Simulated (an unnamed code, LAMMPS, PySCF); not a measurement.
**Rock-salt MgO: properties by level of theory**

Reference values: lattice constant a 4.189 Å (measured, static lattice: zero-point anharmonic expansion removed; as tabulated in Mejia-Rodriguez and Trickey (2018), arXiv:1807.09216); bulk modulus 170 GPa (measured, 0 K value with the zero-point phonon effect removed; as tabulated in Mejia-Rodriguez and Trickey (2018), arXiv:1807.09216).

```
level (code)                                  lattice parameter a (Å)  bulk modulus (GPa)
--------------------------------------------  -----------------------  ------------------
ionic model bush1994 (shell model, LAMMPS)                      4.206                 247
ionic model lewis1985b (shell model, LAMMPS)                    4.210                 210
ionic model pedone2006 (rigid ions, LAMMPS)                     4.240                 168
LDA (unnamed code)                                                    4.160                 172
HSE06-D3(BJ) (unnamed code)                                           4.151                 180
MP2 (PySCF)                                                     4.250                 151
```

Differences from the reference values (errors of the level alone only where the reference is corrected to a static lattice):

```csv
level,lattice constant a (%),bulk modulus (%)
ionic model bush1994,+0.41,+45
ionic model lewis1985b,+0.50,+24
ionic model pedone2006,+1.22,-1.2
LDA,-0.69,+1.2
HSE06-D3(BJ),-0.91,+5.9
MP2,+1.46,-11.2
```

Nearest: lattice constant a, ionic model bush1994 or ionic model lewis1985b; bulk modulus, ionic model pedone2006 or LDA.

Empirical potentials (ionic model bush1994, ionic model lewis1985b, ionic model pedone2006) are fitted to chosen data: where that held the value shown, agreement is built in, and what lay outside the fit can be far off.

The unnamed code's density-functional and Hartree–Fock values are scalar-relativistic unless marked +SOC, with PAW data made under PBE.

Differences are worked out from the printed values.

Static lattice: no zero-point or thermal effects.

The unnamed code is a quantum-chemistry and plane-wave program.
